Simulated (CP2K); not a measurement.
# C5H6 (2-methyl-1-buten-3-yne) at AM1

What is the energy change on altering one bond length of C5H6 (2-methyl-1-buten-3-yne) at AM1? 

The calculation is run with CP2K 2026.2.

**The experiment to reproduce.**

NIST CCCBDB quotes, for the gas: dipole moment 0.51 D.

The results are compared with them further down.

## (1) The system as given

The species is C5H6 (11 atoms), meant as a singlet with charge 0. SMILES: `C#CC(=C)C`. Geometry: relaxed at PBE0-D4/def2-TZVP.

Bond lengths: C1–C2 1.203 Å, C2–C3 1.426 Å, C3–C4 1.335 Å, C3–C5 1.500 Å, C1–H6 1.064 Å, C4–H7 1.084 Å, C4–H8 1.082 Å, C5–H9 1.093 Å, C5–H10 1.093 Å, C5–H11 1.090 Å. Some angles: C1–C2–C3 177.6°, C2–C3–C4 120.8°, C2–C3–C5 116.1°, C4–C3–C5 123.1°, C2–C1–H6 179.2°, C3–C4–H7 120.7°, C3–C4–H8 121.4°, C3–C5–H9 110.6°, C3–C5–H10 110.6°, C3–C5–H11 110.8°.

## (2) A single-point energy at AM1

File gas.inp:

```
&GLOBAL
   PROJECT gas
   RUN_TYPE ENERGY
   PRINT_LEVEL MEDIUM
&END

&FORCE_EVAL
   METHOD QS
   &DFT
      ! Quickstep
      &QS
         METHOD AM1
         EPS_DEFAULT 1.0E-10
         &SE
            &COULOMB
               CUTOFF [angstrom] 50
               RC_RANGE [angstrom] 0
            &END
            &EXCHANGE
               CUTOFF [angstrom] 50
               RC_RANGE [angstrom] 0
            &END
         &END
      &END
      ! isolated system
      &POISSON
         PERIODIC NONE
         POISSON_SOLVER ANALYTIC
      &END
      ! SCF settings
      &SCF
         SCF_GUESS ATOMIC
         EPS_SCF 1.0E-06
         MAX_SCF 80
         ADDED_MOS 4
         &DIAGONALIZATION
            ALGORITHM STANDARD
         &END
         &MIXING
            METHOD DIRECT_P_MIXING
            ALPHA 0.4
         &END
      &END
      ! extra output
      &PRINT
         &MOMENTS
            PERIODIC F
            REFERENCE COM
            MAX_MOMENT 1
         &END
         &MO ON
            ENERGIES T
            OCCUPATION_NUMBERS T
            NDIGITS 6
            &EACH
               QS_SCF 0
            &END
            ADD_LAST NUMERIC
         &END
         &HIRSHFELD OFF
         &END
      &END
   &END
   &SUBSYS
      ! vacuum box
      &CELL
         ABC 15.7 16.7 14.5
         PERIODIC NONE
      &END
      &COORD
         UNIT bohr
         C     -2.5418706     3.3365004     1.9343237
         C     -1.4866475     1.5798110     0.9503433
         C     -0.1379500    -0.4495658    -0.1993661
         C     -1.3575792    -2.4745964    -1.0788446
         C      2.6767971    -0.1515560    -0.3456309
         H     -3.5014735     4.8768162     2.8007631
         H     -0.3305131    -4.0162349    -1.9524650
         H     -3.3926253    -2.6339003    -0.9459969
         H      3.4820094     0.0759670     1.5429614
         H      3.1722832     1.5401268    -1.4218299
         H      3.5415357    -1.7910824    -1.2455185
      &END
      &TOPOLOGY
         &CENTER_COORDINATES
         &END
      &END
   &END
&END
```

Command:

```
$ OMP_NUM_THREADS=1 cp2k.psmp gas.inp > gas.out
```

Standard output:

```text
CP2K| version string:                                       CP2K version 2026.2
[...]
 GLOBAL| Method name                                                        CP2K
[...]
 GLOBAL| Run type                                                         ENERGY
[...]
                             - Atoms:                                         11
[...]
                             - Spherical basis functions:                     26
[...]
 Number of electrons:                                                         26
[...]
     1 P_Mix/Diag. 0.40E+00    0.0     0.79223902       -18.1888055999 -1.82E+01
[...]
    14 DIIS/Diag.  0.30E-06    0.0     0.00000087       -26.4728057061 -7.56E-11
  *** SCF run converged in    14 steps ***
  Core-core repulsion energy [eV]:                           1742.17253912820274
  Core Hamiltonian energy [eV]:                             -1101.05320003777979
  Two-electron integral energy [eV]:                        -2722.96203384045248
  Electronic energy [eV]:                                   -2462.53421695800625
  Total energy [eV]:                                         -720.36167782980340
  Atomic reference energy [eV]:                               723.06612621212582
  Heat of formation [kcal/mol]:                                62.36606622069909
[...]
 SE_DIPOLE| Moment [Debye]         -0.26140043       0.06007264       0.05745634
 SE_DIPOLE| Derivative [a.u.]       0.00000000       0.00000000       0.00000000
 ENERGY| Total FORCE_EVAL ( QS ) energy [hartree]            -26.472805706139781
[...]
```

Run time: 0.24 s. Hardware: 1 thread of Arm Neoverse V2, shared host.

## (3) The distorted shape, same level

File job.inp:

```
&FORCE_EVAL
    METHOD Quickstep
    &DFT
        CHARGE 0
        MULTIPLICITY 1
        &QS
            METHOD AM1
            EPS_DEFAULT 1.0E-10
            &SE
                &COULOMB
                    CUTOFF [angstrom] 50
                    RC_RANGE [angstrom] 0
                &END COULOMB
                &EXCHANGE
                    CUTOFF [angstrom] 50
                    RC_RANGE [angstrom] 0
                &END EXCHANGE
            &END SE
        &END QS
        &POISSON
            PERIODIC NONE
            POISSON_SOLVER ANALYTIC
        &END POISSON
        &SCF
            SCF_GUESS ATOMIC
            EPS_SCF 1.0E-06
            MAX_SCF 80
            ADDED_MOS 4
            &DIAGONALIZATION
                ALGORITHM STANDARD
            &END DIAGONALIZATION
            &MIXING
                METHOD DIRECT_P_MIXING
                ALPHA 0.4
            &END MIXING
        &END SCF
        &PRINT
            &MOMENTS
                PERIODIC F
                REFERENCE COM
                MAX_MOMENT 1
            &END MOMENTS
            &MO ON
                ENERGIES T
                OCCUPATION_NUMBERS T
                NDIGITS 6
                &EACH
                    QS_SCF 0
                &END EACH
                ADD_LAST NUMERIC
            &END MO
            &HIRSHFELD OFF
            &END HIRSHFELD
        &END PRINT
    &END DFT
    &SUBSYS
        &CELL
            ABC [angstrom] 16.1 17.2 14.8
            PERIODIC NONE
        &END CELL
        &COORD
            UNIT bohr
            C     -3.2161873     4.3511416     2.5091519
            C     -2.1609642     2.5944522     1.5251715
            C     -0.1379500    -0.4495658    -0.1993661
            C     -1.3575792    -2.4745964    -1.0788446
            C      2.6767971    -0.1515560    -0.3456309
            H     -4.1757902     5.8914574     3.3755913
            H     -0.3305131    -4.0162349    -1.9524650
            H     -3.3926253    -2.6339003    -0.9459969
            H      3.4820094     0.0759670     1.5429614
            H      3.1722832     1.5401268    -1.4218299
            H      3.5415357    -1.7910824    -1.2455185
        &END COORD
        &TOPOLOGY
            &CENTER_COORDINATES
            &END CENTER_COORDINATES
        &END TOPOLOGY
    &END SUBSYS
&END FORCE_EVAL

&GLOBAL
    PROJECT job
    RUN_TYPE ENERGY
    PRINT_LEVEL MEDIUM
&END GLOBAL
```

Command:

```
$ OMP_NUM_THREADS=1 cp2k.psmp -i job.inp -o job.out
```

Standard output:

```text
CP2K| version string:                                       CP2K version 2026.2
[...]
 GLOBAL| Method name                                                        CP2K
[...]
 GLOBAL| Run type                                                         ENERGY
[...]
                             - Atoms:                                         11
[...]
                             - Spherical basis functions:                     26
[...]
 Number of electrons:                                                         26
[...]
     1 P_Mix/Diag. 0.40E+00    0.0     0.79130786       -18.3865771373 -1.84E+01
[...]
    15 DIIS/Diag.  0.13E-06    0.0     0.00000026       -26.3110198235 -1.04E-11
  *** SCF run converged in    15 steps ***
  Core-core repulsion energy [eV]:                           1613.66378390315822
  Core Hamiltonian energy [eV]:                             -1096.80600852599855
  Two-electron integral energy [eV]:                        -2465.63407090527153
  Electronic energy [eV]:                                   -2329.62304397863454
  Total energy [eV]:                                         -715.95926007547610
  Atomic reference energy [eV]:                               723.06612621212582
  Heat of formation [kcal/mol]:                               163.88823946394831
[...]
 SE_DIPOLE| Moment [Debye]         -1.55364107       1.69307477       1.00409185
 SE_DIPOLE| Derivative [a.u.]       0.00000000       0.00000000       0.00000000
 ENERGY| Total FORCE_EVAL ( QS ) energy [hartree]            -26.311019823527765
[...]
```

It took 0.22 s on 1 thread of Arm Neoverse V2, shared host.

## (4) What came out

At AM1:

```
                                                         quantity           value
                                        first shape: total energy    -26.47281 Eh
                                       first shape: dipole moment          0.27 D
                                         first shape: HOMO energy        -9.62 eV
                                         first shape: LUMO energy         0.57 eV
                                       first shape: HOMO–LUMO gap        10.19 eV
                                   first shape: heat of formation   62.4 kcal/mol
                                    distorted shape: total energy    -26.31102 Eh
                                   distorted shape: dipole moment          2.51 D
                                     distorted shape: HOMO energy       -10.40 eV
                                     distorted shape: LUMO energy        -0.36 eV
                                   distorted shape: HOMO–LUMO gap        10.04 eV
                               distorted shape: heat of formation  163.9 kcal/mol
energy change with the C2–C3 bond stretched from 1.426 to 2.139 Å        4.402 eV
```

What this shows: With the C2–C3 bond stretched from 1.426 to 2.139 Å the energy rises by 4.40 eV (425 kJ/mol). The first shape isn't relaxed at this level, so the change isn't measured from a minimum. A restricted reference can't describe the breaking bond well at this length. The measured dipole moment is 0.51 D (NIST CCCBDB); the computed value is 0.24 D (46 %) too low.
